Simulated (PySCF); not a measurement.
Computed and published core binding energies of `ClC(Cl)(Cl)Cl`

Measured values to reproduce (core binding energies): Cl 2p3/2 of Cl1/Cl3/Cl4/Cl5 206.84 eV [1]; C 1s of C2 296.32 eV [2]; C 1s of C2 296.33 eV [3]. Sources and the comparison follow the method.

Species: CCl4.
SMILES with atom numbers: `[Cl:1][C:2]([Cl:3])([Cl:4])[Cl:5]`

The calculation used delta-SCF UKS SCAN, pcX-2 on the ionised atom, pcseg-1 elsewhere, spin-free X2C (PySCF 2.14.0). These are vertical core ionisation energies against the vacuum level, from separate self-consistent calculations with and without the core hole.

```json
{"atom": "Cl1/Cl3/Cl4/Cl5", "environment": "chlorine bonded to C", "level": "Cl 2p3/2", "this calculation (eV)": "207.10", "reference (eV)": "206.84", "difference (eV)": "+0.26", "source": "[1]"}
{"atom": "C2", "environment": "carbon bonded to 4 Cl", "level": "C 1s", "this calculation (eV)": "296.89", "reference (eV)": "296.32", "difference (eV)": "+0.57", "source": "[2]"}
{"atom": "C2", "environment": "carbon bonded to 4 Cl", "level": "C 1s", "this calculation (eV)": "296.89", "reference (eV)": "296.33", "difference (eV)": "+0.56", "source": "[3]"}
```

[1] measured, gas; Jolly, Perry, The calculation of atomic charges by an electronegativity equalization procedure, LBL-2565 (Inorg. Chem. 1974, 13, 2686) Note: scanned preprint of 1974; its energy scale lies about 0.1-0.2 eV below the 1984 compilation (compare Si(CH3)4 105.82 with 105.96).
[2] measured, gas; Wang, Chong, Molecules 2025, 30, 2887 (The role of exchange energy in modeling core-electron binding energies of strongly polar bonds) Note: vertical.
[3] measured, gas; Thomas, Saethre, Boerve, Bozek, Huttula, Kukk, J. Phys. Chem. A 2004, 108, 4983 (carbon 1s photoelectron spectroscopy of halomethanes) Note: vertical.

Task: How far is it from the measured entries?

Result: Over the 3 different measured values (2 distinct lines) the mean signed difference is +0.46 eV, the mean unsigned one 0.46 eV and the largest 0.57 eV. The calculation is vertical and has no vibrational structure, and measured positions depend on the energy calibration.

Task: What does the calculation give for the levels without a reference value here?

Result: Cl1/Cl3/Cl4/Cl5 Cl 1s 2829.67 eV.

The first atom of each set that the bonding makes equivalent was ionised and stands for the set. The 2p values add to the ΔSCF energy of one spin-free hole a correction within the shell (spin–orbit coupling, ligand field). 2p1/2 minus 2p3/2 (ligand field included): Cl 1.65 eV. Isolated species at its PBE0-D3(BJ)/def2-SVP geometry, gas phase.

The PySCF run behind this (5 atoms in its input) took 15 s (wall time) on one thread (processor not recorded).
